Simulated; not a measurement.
**SiOF (doublet): one geometry, many settings at a displaced geometry (v2)**

What do other methods and options give for SiOF (doublet) at this geometry, and how long do they take?

The runs use an electronic-structure code, Gaussian basis; the settings change from run to run.

23 further runs of the same task are left out: 4 for a known fault of the program, 8 that didn't finish, 11 set aside as unsound or not needed.

## (1) The system

The geometry is a PBE0/def2-TZVP stationary point (not a proven minimum) with its atoms shifted at random (size 0.100 Å).

3 atoms, charge 0, spin multiplicity 2.

Atoms are counted from 1 here; the program's logs count them from 0.

Bond lengths: F1–Si2 1.588 Å, Si2–O3 1.544 Å. Angles: F1–Si2–O3 124.9°.

## (2) FCI/STO-3G

Input file in.yaml:

```yaml
crystal:
  periodic: [false, false, false]
  atoms:
    - {symbol: F, position_ang: [0.095787, -0.277217, 1.340455]}
    - {symbol: Si, position_ang: [-0.069087, 0.393609, -0.089595]}
    - {symbol: O, position_ang: [0.007534, -0.361765, -1.434441]}
basis:
  gaussian: {orbitals: STO-3G}
magnetization: {spin_polarized: false, initial_magnetization: 1}
correlation: {method: fci, electrons: outside_noble_gas}
scf: {lower_state_search: off}
output: {forces: true}
```

On the command line:

```
dft run in.yaml --threads 1 --pin off --events-out ev --progress --plain --max-ram 2393MiB
```

Output:

```text
Functional definition: HF
  name "HF"
  cite "Fock, Z. Phys. 61, 126 (1930) doi:10.1007/BF01340294"
  parent pbe
  exchange = exact_x
  correlation = 0
these checks for a lower state are left out or cut short: starts, cluster_reference, orbital_swaps, neighbouring_geometries, increment
328 factors; integrals over basis functions are off by at most 3.9e-8 eV
mean field evaluation 1: about -12440.4048 eV, gradient 3.3e1 eV
mean field evaluation 2: about -12440.4502 eV, gradient 3.3e1 eV
mean field evaluation 4: about -12446.1901 eV, gradient 4.0e0 eV
mean field evaluation 8: about -12446.5469 eV, gradient 2.4e0 eV
mean field evaluation 16: about -12446.8928 eV, gradient 5.0e-5 eV
mean field -12446.89282445 eV, -457.4148744914 hartree, gradient 1.7e-6 eV, S^2 0.750000; 0 other end points of the search recorded, 0 dependent functions left out
7 core orbitals not correlated: weight in the atoms' cores, before any rotation towards them, 1.000 or more for the frozen orbitals, at most 0.000 for the correlated occupied ones
reference -12446.89282445 eV, -457.4148744914 hartree; 9, 8 occupied and 3, 4 virtual orbitals, 328 factors
state -12450.55266886 eV, -457.5493712929 hartree
the calculation of the forces begins
Total energy: -12450.55266886 eV, -457.5493712929 hartree
Atom 0 at     0.095787    -0.277217     1.340455 Å, force     0.398249    -1.914694     2.121063 eV/Å
Atom 1 at    -0.069087     0.393609    -0.089595 Å, force    -0.655626     3.818718    -0.472376 eV/Å
Atom 2 at     0.007534    -0.361765    -1.434441 Å, force     0.257377    -1.904024    -1.648687 eV/Å
Dipole moment:    -0.009884     0.099046     0.180742 e Å
Checks for a lower state left out: starts, cluster_reference, orbital_swaps, neighbouring_geometries, increment
```

It took 0.9 s on 1 thread of Arm Neoverse V1, shared host.

From the report: 54,423 determinants, symmetry A'.

## (3) CCSD on UHF/6-31G

Input file in.yaml:

```yaml
crystal:
  periodic: [false, false, false]
  atoms:
    - {symbol: F, position_ang: [0.095787, -0.277217, 1.340455]}
    - {symbol: Si, position_ang: [-0.069087, 0.393609, -0.089595]}
    - {symbol: O, position_ang: [0.007534, -0.361765, -1.434441]}
basis:
  gaussian: {orbitals: 6-31G}
magnetization: {spin_polarized: true, initial_magnetization: 1}
correlation: {method: ccsd, electrons: valence}
```

Launched as before.

Output (excerpt; [...] marks lines left out):

```text
Functional definition: HF
  name "HF"
  cite "Fock, Z. Phys. 61, 126 (1930) doi:10.1007/BF01340294"
  parent pbe
[...]
291 factors; integrals over basis functions are off by at most 1.5e-4 eV
[...]
mean field -12601.68761448 eV, -463.1034781016 hartree, gradient 5.9e-6 eV, S^2 0.787427; 12 other end points of the search recorded, 0 dependent functions left out
determinant -12601.68761448 eV, -463.1034781016 hartree, with singles and doubles -12609.99104744 eV, -463.4086236346 hartree
determinant -12600.42782142 eV, -463.0571815606 hartree, with singles and doubles -12607.63239941 eV, -463.3219449182 hartree
determinant -12600.08774035 eV, -463.0446838117 hartree, with singles and doubles -12607.48919213 eV, -463.3166821478 hartree
determinant -12599.06796849 eV, -463.0072078870 hartree, with singles and doubles -12605.93263688 eV, -463.2594797971 hartree
7 core orbitals not correlated: weight in the atoms' cores, before any rotation towards them, 1.000 or more for the frozen orbitals, at most 0.000 for the correlated occupied ones
reference -12601.68761448 eV, -463.1034781016 hartree; 9, 8 occupied and 15, 16 virtual orbitals, 291 factors
second order -8.09827058 eV of doubles, -0.00000000 eV of singles
cycle   1  -8.30559892 eV  change   -2.2e-3 eV  update   4.4e-3
[...]
cycle  10  -8.31269716 eV  change    1.4e-5 eV  update   8.4e-6
WARN: the results are in doubt because among natural orbitals full CI differs from the method by -0.150 eV
Total energy: -12610.00031164 eV, -463.4089640876 hartree
In doubt: among natural orbitals full CI differs from the method by -0.150 eV
```

Run time: 1.7 s. Hardware: 1 thread of Arm Neoverse V1, shared host.

From the report: ⟨S²⟩ of the determinant 0.787 (pure doublet: 0.75); correlation -8.3127 eV; T1 0.046; largest double amplitude 0.08. The program marks this result as in doubt; its last lines say why.

## (4) NEVPT2(5,7)/cc-pVDZ

Input file in.yaml:

```yaml
crystal:
  periodic: [false, false, false]
  atoms:
    - {symbol: F, position_ang: [0.095787, -0.277217, 1.340455]}
    - {symbol: Si, position_ang: [-0.069087, 0.393609, -0.089595]}
    - {symbol: O, position_ang: [0.007534, -0.361765, -1.434441]}
basis:
  gaussian: {orbitals: cc-pVDZ, point_charges: [{charge: 1.00, position_ang: [3.702, 0.573, 0.878]}]}
magnetization: {spin_polarized: false, initial_magnetization: 1}
correlation: {method: sc_nevpt2, electrons: outside_noble_gas, active_space: {window: {electrons: 5, orbitals: 7}, states: [{multiplicity: 2, weights: [1, 0.5, 1, 1]}]}}
```

The command is unchanged.

Output (excerpt; [...] marks lines left out):

```text
Functional definition: HF
  name "HF"
  cite "Fock, Z. Phys. 61, 126 (1930) doi:10.1007/BF01340294"
  parent pbe
[...]
794 factors; integrals over basis functions are off by at most 1.2e-7 eV
[...]
mean field -12604.91027199 eV, -463.2219085807 hartree, gradient 1.1e-6 eV, S^2 0.750000; 4 other end points of the search recorded, 0 dependent functions left out
reference -12604.91027199 eV, -463.2219085807 hartree; 16, 15 occupied and 30, 31 virtual orbitals, 794 factors
state -12606.96656924 eV, -463.2974761106 hartree
state -12605.08135265 eV, -463.2281956787 hartree
state -12604.90416545 eV, -463.2216841694 hartree
state -12603.25006023 eV, -463.1608969238 hartree
state -12606.96656924 eV, -463.2974761106 hartree; corrected -12617.07668618 eV, -463.6690160555 hartree
state -12605.08135265 eV, -463.2281956787 hartree; corrected -12614.93648353 eV, -463.5903650587 hartree
state -12604.90416545 eV, -463.2216841694 hartree; corrected -12614.81180729 eV, -463.5857832912 hartree
state -12603.25006023 eV, -463.1608969238 hartree; corrected -12613.14470207 eV, -463.5245183044 hartree
Total energy: -12615.00041066 eV, -463.5927143373 hartree
```

It took 8.5 s on 1 thread of Arm Neoverse V1, shared host.

From the report: 735 determinants; active occupations (of the averaged states) 1.78, 1.57, 1.22, 0.39, 0.02, 0.01, 0.01.

## (5) CISD/aug-cc-pVDZ

Input file in.yaml:

```yaml
crystal:
  periodic: [false, false, false]
  atoms:
    - {symbol: F, position_ang: [0.095787, -0.277217, 1.340455]}
    - {symbol: Si, position_ang: [-0.069087, 0.393609, -0.089595]}
    - {symbol: O, position_ang: [0.007534, -0.361765, -1.434441]}
basis:
  gaussian: {orbitals: aug-cc-pVDZ}
magnetization: {spin_polarized: false, initial_magnetization: 1}
correlation: {active_space: {ras: {orbitals: [8, 1, 57], electrons: 17, max_holes: 2, max_particles: 2}, fixed_orbitals: true}}
```

Launched as before.

Output:

```text
Functional definition: HF
  name "HF"
  cite "Fock, Z. Phys. 61, 126 (1930) doi:10.1007/BF01340294"
  parent pbe
  exchange = exact_x
  correlation = 0
708 factors; integrals over basis functions are off by at most 4.0e-4 eV
mean field evaluation 1: about -12600.8121 eV, gradient 4.8e1 eV
mean field evaluation 2: about -12600.8374 eV, gradient 4.8e1 eV
mean field evaluation 4: about -12605.7063 eV, gradient 8.3e0 eV
mean field evaluation 8: about -12605.9163 eV, gradient 1.1e0 eV
mean field evaluation 16: about -12605.9528 eV, gradient 2.1e-6 eV
mean field evaluation 32: about -12605.9528 eV, gradient 1.2e-5 eV
mean field evaluation 64: about -12604.4348 eV, gradient 1.4e1 eV
mean field -12605.95282655 eV, -463.2602217541 hartree, gradient 2.6e-6 eV, S^2 0.750000; 6 other end points of the search recorded, 0 dependent functions left out
reference -12605.95282655 eV, -463.2602217541 hartree; 16, 15 occupied and 57, 58 virtual orbitals, 708 factors
state -12617.98327479 eV, -463.7023325723 hartree
Total energy: -12617.98327479 eV, -463.7023325723 hartree
```

It took 33 s on 1 thread of Arm Neoverse V1, shared host; peak memory 0.32 GiB.

From the report: 274,709 determinants.

## (6) CCSDT(Q)/B on UHF/STO-3G

Input file in.yaml:

```yaml
crystal:
  periodic: [false, false, false]
  atoms:
    - {symbol: F, position_ang: [0.095787, -0.277217, 1.340455]}
    - {symbol: Si, position_ang: [-0.069087, 0.393609, -0.089595]}
    - {symbol: O, position_ang: [0.007534, -0.361765, -1.434441]}
basis:
  gaussian: {orbitals: STO-3G}
magnetization: {spin_polarized: true, initial_magnetization: 1}
correlation: {method: ccsdt_q_b, electrons: outside_noble_gas}
scf: {lower_state_search: off}
output: {forces: true}
```

Same command.

Output (excerpt; [...] marks lines left out):

```text
Functional definition: HF
  name "HF"
  cite "Fock, Z. Phys. 61, 126 (1930) doi:10.1007/BF01340294"
  parent pbe
[...]
328 factors; integrals over basis functions are off by at most 3.9e-8 eV
[...]
mean field -12446.98739506 eV, -457.4183498973 hartree, gradient 2.6e-6 eV, S^2 0.770289; 0 other end points of the search recorded, 0 dependent functions left out
7 core orbitals not correlated: weight in the atoms' cores, before any rotation towards them, 1.000 or more for the frozen orbitals, at most 0.000 for the correlated occupied ones
reference -12446.98739506 eV, -457.4183498973 hartree; 9, 8 occupied and 3, 4 virtual orbitals, 328 factors
second order -2.19130972 eV of doubles, -0.00000000 eV of singles
cycle   1  -2.31478658 eV  change   -1.2e-1 eV  update   1.3e-1
[...]
cycle  29  -3.55789942 eV  change    1.5e-7 eV  update   1.2e-7
perturbative correction -0.02114202 eV, -0.0007769550 hartree
[...]
Total energy: -12450.56643650 eV, -457.5498772443 hartree
Atom 0 at     0.095787    -0.277217     1.340455 Å, force     0.399099    -1.914426     2.145308 eV/Å
Atom 1 at    -0.069087     0.393609    -0.089595 Å, force    -0.656528     3.826985    -0.459387 eV/Å
Atom 2 at     0.007534    -0.361765    -1.434441 Å, force     0.257429    -1.912559    -1.685921 eV/Å
Dipole moment:    -0.010517     0.102888     0.181005 e Å
Checks for a lower state left out: starts, cluster_reference, orbital_swaps, neighbouring_geometries, increment
```

It took 16 s on 1 thread of Arm Neoverse V1, shared host; peak memory 0.42 GiB.

From the report: ⟨S²⟩ of the determinant 0.770 (pure doublet: 0.75); correlation -3.5790 eV; T1 0.086; largest double amplitude 0.17.

## (7) All runs side by side

 † marks a result that the program doubts.

| level | correlated | functions | energy (eV) | time |
| --- | --- | --- | --- | --- |
| FCI/STO-3G | outside noble gas | 19 | -12450.5527 | 0.9 s |
| CCSD on UHF/6-31G † | valence | 31 | -12610.0003 | 1.7 s |
| NEVPT2(5,7)/cc-pVDZ (mean of several states, beside a point charge) | outside noble gas | 46 | -12615.0004 | 8.5 s |
| CISD/aug-cc-pVDZ | outside noble gas | 73 | -12617.9833 | 33 s |
| CCSDT(Q)/B on UHF/STO-3G | outside noble gas | 19 | -12450.5664 | 16 s |

## (8) Outcome

```
quantity                   value
    runs                       5
quickest       FCI/STO-3G, 0.9 s
 slowest  CISD/aug-cc-pVDZ, 33 s
```

Total energies in different bases, with other cores or another treatment of relativity can't be set against each other. CISD/aug-cc-pVDZ took 36 times as long as FCI/STO-3G; the jobs differ in more than the method.
